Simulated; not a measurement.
AlRu (CsCl type, Pm-3m), plane-wave PAW PBEsol, all energies at zero smearing, with the estimated change up to a 700 eV cutoff added, with one set of potentials and settings (totals compare only within such a set). Cell of 2 atoms (1 Al, 1 Ru): -6342.349 eV.

```tsv
element	reference phase	E (eV/atom)
Al	Fm-3m, 1 atoms in the cell	-524.5512
Ru	P6_3/mmc, 2 atoms in the cell	-5816.5470
```

Formation energy per atom, worked out: (-6342.349 − 1×(-524.5512) − 1×(-5816.5470))/2 = -0.625 eV/atom (-60 kJ per mol of atoms), at 0 K, without zero-point energy or fitted corrections.

Measured, for comparison: ΔH_f (eV/atom) -0.64 [room temperature; 298 K; as given in Amanda Wang, Ryan Kingsbury, Matthew McDermott et al., Scientific Reports (2021), doi:10.1038/s41598-021-94550-5] against -0.63. The calculation is for a static lattice.

The cell was relaxed with PBEsol under the symmetry of its start; of distortions, only those at the zone centre were tested. No spin polarisation was allowed. The references are the lowest solids computed at this level, not always the standard phases.

Potentials: the earlier of the program's two PAW sets. The files were generated under PBE; for other functionals the program regenerates the frozen cores, and for LDA and PBEsol the local potential too.
